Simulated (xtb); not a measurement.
xtb input (GFN2-xTB):

```bash
xtb mol.xyz --gfn 2 --ohess tight --chrg -1 --uhf 1
```
mol.xyz:
```
5

C     -0.05299834    -0.00762561    -0.01230141
F      1.26678438    -0.18171957    -0.13063525
H     -0.30262064    -0.11950961     1.03425979
H     -0.32831632     0.99496849    -0.27280810
H     -0.55021952    -0.70729840    -0.65285776
```

Output:

```
-----------------------------------------------------------
     |                   =====================                   |
     |                           x T B                           |
     |                   =====================                   |
     |                         S. Grimme                         |
     |          Mulliken Center for Theoretical Chemistry        |
     |                    University of Bonn                     |
      -----------------------------------------------------------

   xtb is free software: you can redistribute it and/or modify it under
   the terms of the GNU Lesser General Public License as published by
   the Free Software Foundation, either version 3 of the License, or
   (at your option) any later version.

   xtb is distributed in the hope that it will be useful,
   but WITHOUT ANY WARRANTY; without even the implied warranty of
   MERCHANTABILITY or FITNESS FOR A PARTICULAR PURPOSE.  See the
   GNU Lesser General Public License for more details.

   Cite this work as:
   * C. Bannwarth, E. Caldeweyher, S. Ehlert, A. Hansen, P. Pracht,
     J. Seibert, S. Spicher, S. Grimme, WIREs Comput. Mol. Sci., 2020, 11,
     e01493. DOI: 10.1002/wcms.1493

   for GFN2-xTB:
   * C. Bannwarth, S. Ehlert and S. Grimme., J. Chem. Theory Comput., 2019,
     15, 1652-1671. DOI: 10.1021/acs.jctc.8b01176
   for GFN1-xTB:
   * S. Grimme, C. Bannwarth, P. Shushkov, J. Chem. Theory Comput., 2017,
     13, 1989-2009. DOI: 10.1021/acs.jctc.7b00118
   for GFN0-xTB:
   * P. Pracht, E. Caldeweyher, S. Ehlert, S. Grimme, ChemRxiv, 2019, preprint.
     DOI: 10.26434/chemrxiv.8326202.v1
   for GFN-FF:
   * S. Spicher and S. Grimme, Angew. Chem. Int. Ed., 2020, 59, 15665-15673.
     DOI: 10.1002/anie.202004239

   for ALPB and GBSA implicit solvation:
   * S. Ehlert, M. Stahn, S. Spicher, S. Grimme, J. Chem. Theory Comput.,
     2021, 17, 4250-4261. DOI: 10.1021/acs.jctc.1c00471

   for ddCOSMO and CPCM-X implicit solvation:
   * M. Stahn, S. Ehlert, S. Grimme, J. Phys. Chem. A,
     2023, XX, XXXX-XXXX. DOI: 10.1021/acs.jpca.3c04382

   for DFT-D4:
   * E. Caldeweyher, C. Bannwarth and S. Grimme, J. Chem. Phys., 2017,
     147, 034112. DOI: 10.1063/1.4993215
   * E. Caldeweyher, S. Ehlert, A. Hansen, H. Neugebauer, S. Spicher,
     C. Bannwarth and S. Grimme, J. Chem. Phys., 2019, 150, 154122.
     DOI: 10.1063/1.5090222
   * E. Caldeweyher, J.-M. Mewes, S. Ehlert and S. Grimme, Phys. Chem. Chem. Phys.
     2020, 22, 8499-8512. DOI: 10.1039/D0CP00502A

   for sTDA-xTB:
   * S. Grimme and C. Bannwarth, J. Chem. Phys., 2016, 145, 054103.
     DOI: 10.1063/1.4959605

   in the mass-spec context:
   * V. Asgeirsson, C. Bauer and S. Grimme, Chem. Sci., 2017, 8, 4879.
[...]
molecular quadrupole (traceless):
                xx          xy          yy          xz          yz          zz
 q only:       -9.527       1.891       4.720       1.518      -0.198       4.808
  q+dip:      -10.131       2.010       5.019       1.615      -0.211       5.112
   full:       -9.974       1.980       4.941       1.590      -0.208       5.033

           -------------------------------------------------
          |                Geometry Summary                 |
           -------------------------------------------------

      molecular mass/u    :       34.0329613
   center of mass at/Å    :        0.9288885      -0.1230401      -0.1007651
  moments of inertia/u·Å² :        0.3360695E+01   0.4834047E+02   0.4834070E+02
rotational constants/cm⁻¹ :        0.5016115E+01   0.3487271E+00   0.3487255E+00

 * 3 selected distances

     #   Z          #   Z                                           value/Å
     1   6 C        3   1 H                                       1.0743956
     1   6 C        4   1 H                                       1.0743944 (min)
     1   6 C        5   1 H                                       1.0744093 (max)

 * 1 distinct bonds (by element types)

   Z      Z             #   av. dist./Å        max./Å        min./Å
   1 H    6 C           3     1.0743998     1.0744093     1.0743944

           -------------------------------------------------
          |               Frequency Printout                |
           -------------------------------------------------
 projected vibrational frequencies (cm⁻¹)
eigval :       -0.00    -0.00    -0.00    -0.00     0.00     0.00
eigval :      261.26   314.50   314.61   535.15  1432.93  1433.08
eigval :     3076.68  3125.91  3126.04
 reduced masses (amu)
   1:  3.90   2:  9.49   3: 17.74   4: 18.21   5: 14.99   6:  7.66   7: 14.39   8:  1.89
   9:  1.89  10:  2.65  11:  2.04  12:  2.04  13:  1.05  14:  2.07  15:  2.07
 IR intensities (km·mol⁻¹)
   1:  1.71   2:  4.13   3: 30.43   4: 28.91   5: 25.71   6:  3.13   7:  9.05   8:  7.78
   9:  7.78  10:  3.32  11:  5.18  12:  5.16  13: 18.18  14:172.37  15:172.47
 Raman intensities (Ä⁴*amu⁻¹)
   1:  0.00   2:  0.00   3:  0.00   4:  0.00   5:  0.00   6:  0.00   7:  0.00   8:  0.00
   9:  0.00  10:  0.00  11:  0.00  12:  0.00  13:  0.00  14:  0.00  15:  0.00
 output can be read by thermo (or use thermo option).
 writing <g98.out> molden fake output.
 recommended (thermochemical) frequency scaling factor: 1.0
           -------------------------------------------------
          |             Thermodynamic Functions             |
           -------------------------------------------------

c3v symmetry found (for desy threshold:  0.10E+00) used in thermo

          ...................................................
          :                      SETUP                      :
          :.................................................:
          :  # frequencies                           9      :
          :  # imaginary freq.                       0      :
          :  linear?                             false      :
          :  only rotor calc.                    false      :
          :  symmetry                              c3v      :
          :  rotational number                       3      :
          :  scaling factor                  1.0000000      :
          :  rotor cutoff                   50.0000000 cm⁻¹ :
          :  imag. cutoff                  -20.0000000 cm⁻¹ :
          :.................................................:

    mode    ω/cm⁻¹     T·S(HO)/kcal·mol⁻¹    T·S(FR)/kcal·mol⁻¹   T·S(vib)
   ------------------------------------------------------------------------
       1    261.26    -0.49294 ( 99.87%)    -0.56614 (  0.13%)    -0.49304
   ------------------------------------------------------------------------

   temp. (K)  partition function   enthalpy   heat capacity  entropy
Note: The following floating-point exceptions are signalling: IEEE_UNDERFLOW_FLAG IEEE_DENORMAL
normal termination of xtb
                                   cal/mol     cal/K/mol   cal/K/mol   J/K/mol
 298.15  VIB   2.48                  933.614      6.395      4.938
         ROT  0.226E+04              888.752      2.981     18.326
         INT  0.560E+04             1822.366      9.376     23.264
         TR   0.192E+27             1481.254      4.968     36.489
         TOT                        3303.6202    14.3445    59.7523   250.0035

       T/K    H(0)-H(T)+PV         H(T)/Eh          T*S/Eh         G(T)/Eh
   ------------------------------------------------------------------------
    298.15    0.526465E-02    0.362937E-01    0.283902E-01    0.790345E-02
   ------------------------------------------------------------------------

         :::::::::::::::::::::::::::::::::::::::::::::::::::::
         ::                  THERMODYNAMIC                  ::
         :::::::::::::::::::::::::::::::::::::::::::::::::::::
         :: total free energy          -8.485949982593 Eh   ::
         ::.................................................::
         :: total energy               -8.493853429778 Eh   ::
         :: zero point energy           0.031029025527 Eh   ::
         :: G(RRHO) w/o ZPVE           -0.023125578342 Eh   ::
         :: G(RRHO) contrib.            0.007903447185 Eh   ::
         :::::::::::::::::::::::::::::::::::::::::::::::::::::

optimized geometry written to: xtbopt.xyz

           -------------------------------------------------
          | TOTAL ENERGY               -8.493853429778 Eh   |
          | TOTAL ENTHALPY             -8.457559750421 Eh   |
          | TOTAL FREE ENERGY          -8.485949982593 Eh   |
          | GRADIENT NORM               0.000047584684 Eh/α |
          | HOMO-LUMO GAP              11.417233649404 eV   |
           -------------------------------------------------

------------------------------------------------------------------------
------------------------------------------------------------------------
 total:
 SCF:
 ANC optimizer:
 analytical hessian:
```
